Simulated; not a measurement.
Data sheet: Al₄C₃ (DFT)

Al4C3:
```xyz
7
Lattice="1.6686 0.9633 8.3158 -1.6686 0.9633 8.3158 0.0000 -1.9267 8.3158" Properties=species:S:1:pos:R:3 pbc="T T T"
Al     0.0000     0.0000    21.7012
Al     0.0000     0.0000     3.2463
Al     0.0000     0.0000    17.6259
Al     0.0000     0.0000     7.3216
C      0.0000     0.0000    19.5402
C      0.0000     0.0000     5.4074
C      0.0000     0.0000     0.0000
```

Space group R-3m (No. 166); conventional cell a = b = 3.3371 Å, c = 24.9475 Å, α = β = 90.00°, γ = 120.00°.

Method: the unnamed program at the r²SCAN level (PAW). Structure relaxed to zero pressure with the same functional. Other levels are named where they apply.

### Cell and energy

- Volume per atom = 11.46 Å³
- Density = 2.98 g/cm³
- Formation energy from the elements (no fitted shifts) = -0.22 eV/atom

### Electronic structure

- Band gap = 1.71 eV (indirect)
- Valence-band maximum = at Γ
- Conduction-band minimum = at L (3 equivalent valleys)
- Smallest direct gap on the standard path = 2.40 eV
- Electron effective mass = 0.19, 0.45, 0.89 mₑ (principal values)
- Hole effective mass, band 1 of 2 at the edge = 4.3 along x, 3.9 along z (mₑ)
- Hole effective mass, band 2 of 2 at the edge = 0.28 along x, 3.9 along z (mₑ)
- HSE06 gap on the r²SCAN cell = 2.16 eV

### Mechanics

- Bulk modulus (Birch–Murnaghan fit): 171 GPa
- Pressure derivative B′: 3.8

Measured values beside these (the calculation is for a static lattice, so differences also hold thermal and zero-point effects unless the basis says static lattice):

```tsv
quantity	measured	r²SCAN	basis and source
ΔH_f (eV/atom)	-0.32	-0.22	room temperature; 298 K; as given in Amanda Wang, Ryan Kingsbury, Matthew McDermott et al., Scientific Reports (2021), doi:10.1038/s41598-021-94550-5
```

The workflow started from a Materials Project entry (that database holds measured and hypothetical structures alike); the Crystallography Open Database files this formula in space group No. 166, but the cells were not matched. Its standing as an ambient phase is unchecked. The cell was relaxed with r²SCAN under the symmetry of its start; whether a distortion lowers the energy is not shown. The references are the lowest solids computed at this level, not always the standard phases.

Potentials: the later of the program's two PAW sets.
